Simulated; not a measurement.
We consider zinc-blende CuCl, described by r²SCANh (PAW).

Run with plane-wave cutoff 520 eV, 8×8×8 k mesh, Fermi–Dirac smearing 0.01 eV, no spin polarisation, scalar-relativistic PAW data made under PBE.

Pressure at four volumes; x = ln(V/19.348 Å³). One pressure is withheld.

```tsv
V (Å³/atom)	x	P (GPa)
18.583	-0.0403	?
18.932	-0.0217	1.48
19.348	0.0000	0.20
20.388	0.0524	-2.35
```

**Question.** Pass a parabola P(x) through the three rows shown, estimate the bulk modulus and its pressure derivative near zero pressure, and predict the withheld pressure.

**Answer.** Slopes between the rows: (0.20 − (1.48))/(0.0000 − (-0.0217)) = -58.99 and (-2.35 − (0.20))/(0.0524 − (0.0000)) = -48.66 GPa. Their difference over the span 0.0741 is c = 10.33/0.0741 = 139.4 GPa, so P(x) = 1.48 + (-58.99)(x − (-0.0217)) + 139.4 (x − (-0.0217))(x − (0.0000)). At the middle row B = −dP/dx = −[-58.99 + 139.4 × 0.0217] = 56.0 GPa, and B′ = dB/dP = 2c/B = 5.0. At x = -0.0403 the parabola gives 2.68 GPa; the run gives 2.68 GPa. The Birch–Murnaghan fit to the energies at all volumes has B0 = 54.6 GPa and B′ = 5.1.

Measured, for comparison: bulk modulus 38.1 GPa (temperature not stated, not corrected to a static lattice; as tabulated in Gopakumar et al. (2017), arXiv:1612.07068). Computed (rounded) less measured: bulk modulus +43 %.
